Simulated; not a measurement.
# CH3FO2: one molecule under many settings, part 2 of 2

Gaussian basis; the settings change from run to run.

## 7. wB97X-V/cc-pVTZ

File in.yaml:

```yaml
crystal:
  periodic: [false, false, false]
  atoms:
    - {symbol: O, position_ang: [-0.645041, 0.104321, -1.002297]}
    - {symbol: C, position_ang: [-0.228573, -0.088073, 0.299733]}
    - {symbol: O, position_ang: [1.109261, 0.135702, 0.475783]}
    - {symbol: F, position_ang: [-0.537593, -1.383742, 0.569945]}
    - {symbol: H, position_ang: [-0.464330, 1.019366, -1.237604]}
    - {symbol: H, position_ang: [-0.755152, 0.546275, 1.020388]}
    - {symbol: H, position_ang: [1.582629, -0.401951, -0.171748]}
basis:
  gaussian: {orbitals: cc-pVTZ}
hamiltonian: {xc: {name: wB97X-V}}
```

Run with:

```bash
$ dft run in.yaml --threads 2 --pin off --events-out ev --progress --plain --max-ram 4352MiB
```

The program printed:

```text
Functional definition: wB97X-V
  name "wB97X-V"
  cite "Mardirossian & Head-Gordon, Phys. Chem. Chem. Phys. 16, 9904 (2014) doi:10.1039/C3CP54374A"
  cite "Becke, J. Chem. Phys. 107, 8554 (1997) doi:10.1063/1.475007"
  cite "Vydrov & Van Voorhis, J. Chem. Phys. 133, 244103 (2010) doi:10.1063/1.3521275"
  parameter omega = 0.3/bohr
  parameter cx = 0.167
  parameter cx1 = 0.603
  parameter cx2 = 1.194
  parameter css0 = 0.556
  parameter css1 = -0.257
  parameter cos0 = 1.219
  parameter cos1 = -1.850
  parameter b = 6.0
  parameter c = 0.01
  exchange = spin_sum(e_x_unif_sr(omega)*poly(b97_u_x, 1 - cx, cx1, cx2)) + cx*exact_x_sr(omega) + exact_x_lr(omega)
  correlation = spin_sum(e_c_pw_same_spin*poly(b97_u_same, css0, css1))
      + integral(e_c_pw_opposite_spin*poly(b97_u_opposite, cos0, cos1)) + vv10(b, c)
824 factors; their error is unknown
183 factors; integrals over basis functions are off by at most 7.0e-6 eV
mean field evaluation 1: about -7892.9506 eV, gradient 5.5e1 eV
mean field evaluation 2: about -7893.4671 eV, gradient 5.4e1 eV
mean field evaluation 4: about -7897.4099 eV, gradient 9.0e-1 eV
mean field evaluation 8: about -7897.3914 eV, gradient 5.9e-2 eV
mean field -7897.39136767 eV, -290.2237797177 hartree, gradient 6.3e-5 eV, S^2 0.000000; 0 other end points of the search recorded, 0 dependent functions left out
reference -7897.39136641 eV, -290.2237796714 hartree; 17, 17 occupied and 145, 145 virtual orbitals, 824 factors
Total energy: -7897.39136641 eV, -290.2237796714 hartree
```

Run time: 4.9 s. Hardware: 2 threads of Arm Neoverse V1, shared host.

## 8. wB97X/def2-TZVPD

Set apart from the defaults: charge +1, multiplicity 2, density fitting with cc-pVTZ-jkfit, a point charge of 0.50 e beside it, relativity set to scalar.

in.yaml, as its differences from that of step 7:

```diff
@@ -11,3 +11,6 @@
 basis:
-  gaussian: {orbitals: cc-pVTZ}
-hamiltonian: {xc: {name: wB97X-V}}
+  gaussian: {orbitals: def2-TZVPD, fitting: {mean_field: cc-pVTZ-jkfit}, point_charges: [{charge: 0.50, position_ang: [4.259, 0.186, 0.081]}]}
+total_charge: 1
+magnetization: {spin_polarized: true, initial_magnetization: 1}
+hamiltonian: {xc: {name: wB97X}, pseudopotentials: {relativity: scalar}}
+output: {forces: true}
```

The command is unchanged.

The program printed:

```text
Functional definition: wB97X
  name "wB97X"
  cite "Chai & Head-Gordon, J. Chem. Phys. 128, 084106 (2008) doi:10.1063/1.2834918"
  cite "Becke, J. Chem. Phys. 107, 8554 (1997) doi:10.1063/1.475007"
  parameter omega = 0.3/bohr
  parameter cx = 0.157706
  parameter cx1 = 0.726479
  parameter cx2 = 1.04760
  parameter cx3 = -5.70635
  parameter cx4 = 13.2794
  parameter css1 = -4.33879
  parameter css2 = 18.2308
  parameter css3 = -31.7430
  parameter css4 = 17.2901
  parameter cos1 = 2.37031
  parameter cos2 = -11.3995
  parameter cos3 = 6.58405
  parameter cos4 = -3.78132
  # The coefficients of nought are those of the uniform gas.
  exchange = spin_sum(e_x_unif_sr(omega)*poly(b97_u_x, 1 - cx, cx1, cx2, cx3, cx4)) + cx*exact_x_sr(omega)
      + exact_x_lr(omega)
  correlation = spin_sum(e_c_pw_same_spin*poly(b97_u_same, 1, css1, css2, css3, css4))
      + integral(e_c_pw_opposite_spin*poly(b97_u_opposite, 1, cos1, cos2, cos3, cos4))
406 factors; integrals over basis functions are off by at most 8.4e-1 eV
406 factors; integrals over basis functions are off by at most 9.8e-4 eV
mean field evaluation 1: about -7880.9308 eV, gradient 5.5e1 eV
mean field evaluation 2: about -7881.1582 eV, gradient 5.7e1 eV
mean field evaluation 4: about -7889.9045 eV, gradient 2.3e0 eV
mean field evaluation 8: about -7890.1107 eV, gradient 7.1e-1 eV
mean field evaluation 16: about -7890.1556 eV, gradient 2.1e-2 eV
mean field evaluation 32: about -7890.1557 eV, gradient 4.7e-5 eV
mean field -7890.15566764 eV, -289.9578726460 hartree, gradient 1.1e-5 eV, S^2 0.757359; 2 other end points of the search recorded, 0 dependent functions left out
the calculation of the forces begins
reference -7890.15562750 eV, -289.9578711709 hartree; 17, 16 occupied and 167, 168 virtual orbitals, 406 factors
Total energy: -7890.15562750 eV, -289.9578711709 hartree
Relativity: scalar
Atom 0 at    -0.645041     0.104321    -1.002297 Å, force     0.682591    -0.409083     0.155669 eV/Å
Atom 1 at    -0.228573    -0.088073     0.299733 Å, force    -0.625849    -2.993041     1.938794 eV/Å
Atom 2 at     1.109261     0.135702     0.475783 Å, force    -0.262809     0.406541    -0.975956 eV/Å
Atom 3 at    -0.537593    -1.383742     0.569945 Å, force     0.207852     1.321829    -0.201069 eV/Å
Atom 4 at    -0.464330     1.019366    -1.237604 Å, force    -0.164097     1.396627    -0.663090 eV/Å
Atom 5 at    -0.755152     0.546275     1.020388 Å, force    -0.515051     0.571031    -0.084776 eV/Å
Atom 6 at     1.582629    -0.401951    -0.171748 Å, force     0.243899    -0.366203    -0.246900 eV/Å
Dipole moment:    -0.056889     0.711811    -0.483615 e Å
```

Wall time 19 s (2 threads of Arm Neoverse V1, shared host); peak memory 0.46 GiB.

Largest force 3.621 eV/Å, ⟨S²⟩ 0.757.

## 9. PBE/ANO-RCC-VTZP

Set apart from the defaults: atoms shaken by 0.08 Å, a grid of angular degree 23, high accuracy.

File in.yaml:

```yaml
crystal:
  periodic: [false, false, false]
  atoms:
    - {symbol: O, position_ang: [-0.763340, 0.130862, -1.121311]}
    - {symbol: C, position_ang: [-0.094332, -0.015825, 0.348996]}
    - {symbol: O, position_ang: [1.232940, 0.262334, 0.499071]}
    - {symbol: F, position_ang: [-0.576811, -1.305011, 0.680955]}
    - {symbol: H, position_ang: [-0.395747, 0.995977, -1.138829]}
    - {symbol: H, position_ang: [-0.737463, 0.384446, 0.987182]}
    - {symbol: H, position_ang: [1.626140, -0.397501, -0.238370]}
basis:
  gaussian: {orbitals: ANO-RCC-VTZP, final_grid: {core_spheres: 8, valence_spheres: 7, degree: 23}}
hamiltonian: {xc: {name: PBE}}
accuracy: high
```

The command is unchanged.

The program printed:

```text
Functional definition: PBE
  name "PBE"
  cite "Perdew, Burke & Ernzerhof, Phys. Rev. Lett. 77, 3865 (1996) doi:10.1103/PhysRevLett.77.3865"
  parent pbe
  parameter kappa = 0.804
  parameter beta = 0.06672455060314922
  exchange = pbe_x(kappa = kappa, mu = beta*pi^2/3)
  correlation = pbe_c(beta = beta)
3199 factors; integrals over basis functions are off by at most 3.2e-9 eV
mean field evaluation 1: about -7889.9064 eV, gradient 6.5e1 eV
mean field evaluation 2: about -7856.9351 eV, gradient 1.4e2 eV
mean field evaluation 4: about -7896.5540 eV, gradient 1.3e1 eV
mean field evaluation 8: about -7896.8150 eV, gradient 6.5e-1 eV
mean field evaluation 16: about -7896.8189 eV, gradient 2.1e-5 eV
mean field -7896.81888910 eV, -290.2027415185 hartree, gradient 2.9e-8 eV, S^2 0.000000; 0 other end points of the search recorded, 0 dependent functions left out
reference -7896.81889527 eV, -290.2027417449 hartree; 17, 17 occupied and 145, 145 virtual orbitals, 3199 factors
Total energy: -7896.81889527 eV, -290.2027417449 hartree
Relativity: scalar
```

Run time: 50 s. Hardware: 2 threads of Arm Neoverse V1, shared host; peak memory 0.66 GiB.

## 10. revPBE/x2c-TZVPPall

This run has atoms shaken by 0.08 Å, a grid of angular degree 47, high accuracy.

File in.yaml:

```yaml
crystal:
  periodic: [false, false, false]
  atoms:
    - {symbol: O, position_ang: [-0.671896, 0.023194, -1.111964]}
    - {symbol: C, position_ang: [-0.256895, -0.165614, 0.166668]}
    - {symbol: O, position_ang: [1.112294, 0.082613, 0.686827]}
    - {symbol: F, position_ang: [-0.496962, -1.378826, 0.592649]}
    - {symbol: H, position_ang: [-0.385026, 1.063211, -1.308480]}
    - {symbol: H, position_ang: [-0.779596, 0.546658, 0.916439]}
    - {symbol: H, position_ang: [1.541304, -0.268712, -0.222899]}
basis:
  gaussian: {orbitals: x2c-TZVPPall, final_grid: {core_spheres: 20, valence_spheres: 16, degree: 47}}
hamiltonian: {xc: {name: revPBE}}
accuracy: high
output: {forces: true}
```

Launched as before.

The program printed:

```text
Functional definition: revPBE
  name "revPBE"
  cite "Zhang & Yang, Phys. Rev. Lett. 80, 890 (1998) doi:10.1103/PhysRevLett.80.890"
  cite "Perdew, Burke & Ernzerhof, Phys. Rev. Lett. 77, 3865 (1996) doi:10.1103/PhysRevLett.77.3865"
  parameter kappa = 1.245
  parameter beta = 0.06672455060314922
  exchange = pbe_x(kappa = kappa, mu = beta*pi^2/3)
  correlation = pbe_c(beta = beta)
2967 factors; integrals over basis functions are off by at most 4.0e-9 eV
mean field evaluation 1: about -7895.5804 eV, gradient 6.5e1 eV
mean field evaluation 2: about -7874.2326 eV, gradient 1.2e2 eV
mean field evaluation 4: about -7902.2236 eV, gradient 9.4e0 eV
mean field evaluation 8: about -7902.3692 eV, gradient 8.7e-1 eV
mean field evaluation 16: about -7902.3704 eV, gradient 2.0e-5 eV
mean field -7902.37043760 eV, -290.4067571629 hartree, gradient 2.6e-8 eV, S^2 0.000000; 0 other end points of the search recorded, 0 dependent functions left out
the calculation of the forces begins
reference -7902.37044122 eV, -290.4067572959 hartree; 17, 17 occupied and 149, 149 virtual orbitals, 2967 factors
Total energy: -7902.37044122 eV, -290.4067572959 hartree
Relativity: scalar
Atom 0 at    -0.671896     0.023194    -1.111964 Å, force     2.048063     3.461658    -1.700032 eV/Å
Atom 1 at    -0.256895    -0.165614     0.166668 Å, force    -0.331198     3.696045     5.510375 eV/Å
Atom 2 at     1.112294     0.082613     0.686827 Å, force     0.640042    -0.856212    -5.612534 eV/Å
Atom 3 at    -0.496962    -1.378826     0.592649 Å, force    -1.249109    -3.017617    -0.461938 eV/Å
Atom 4 at    -0.385026     1.063211    -1.308480 Å, force    -1.157722    -3.633034     0.518871 eV/Å
Atom 5 at    -0.779596     0.546658     0.916439 Å, force    -0.091055    -0.581709    -1.104356 eV/Å
Atom 6 at     1.541304    -0.268712    -0.222899 Å, force     0.140980     0.930868     2.849614 eV/Å
Dipole moment:     0.034859     0.377286    -0.365788 e Å
```

It took 10 s on 2 threads of Arm Neoverse V1, shared host; peak memory 0.6 GiB.

Largest force 6.643 eV/Å, dipole 2.53 D.

## 11. The runs in one table

| level | charge | multiplicity | geometry | functions | energy (eV) | time |
| --- | --- | --- | --- | --- | --- | --- |
| CCSD(T)/STO-3G | 0 | 1 | relaxed | 23 | -7755.827 | 0.2 s |
| PBE/cc-pVTZ-DK | 0 | 3 | relaxed | 162 | -7890.085 | 7 s |
| wB97M-V/aug-cc-pVDZ | 0 | 1 | shaken | 119 | -7895.708 | 45 s |
| SVWN5/ANO-RCC-VTZP | 0 | 1 | shaken | 162 | -7850.249 | 1.8 min |
| r2SCAN0/def2-SVPD | 0 | 1 | relaxed | 113 | -7886.646 | 10 s |
| wB97X-V/cc-pVTZ | 0 | 1 | relaxed | 162 | -7897.391 | 4.9 s |
| wB97X/def2-TZVPD | 1 | 2 | relaxed, point charge | 184 | -7890.156 | 19 s |
| PBE/ANO-RCC-VTZP | 0 | 1 | shaken | 162 | -7896.819 | 50 s |
| revPBE/x2c-TZVPPall | 0 | 1 | shaken | 166 | -7902.370 | 10 s |

## 12. Results

This closing draws on all 2 parts.

| quantity | value |
| --- | --- |
| runs | 9 |
| quickest | CCSD(T)/STO-3G, 0.2 s |
| slowest | SVWN5/ANO-RCC-VTZP, 1.8 min |
| spread of total energies, same state and geometry | 141.6 eV |

**Reading.** SVWN5/ANO-RCC-VTZP took 541 times as long as CCSD(T)/STO-3G. The jobs differ in tasks and options as well as level. Total energies at one charge and spin differ by 142 eV between levels, so only differences within one level mean anything. At the PBE0-D4/def2-TZVP geometry and in the same state, runs without warnings or point charges leave forces up to 0.41 eV/Å (r2SCAN0/def2-SVPD), against 6.6 eV/Å where the atoms were moved.
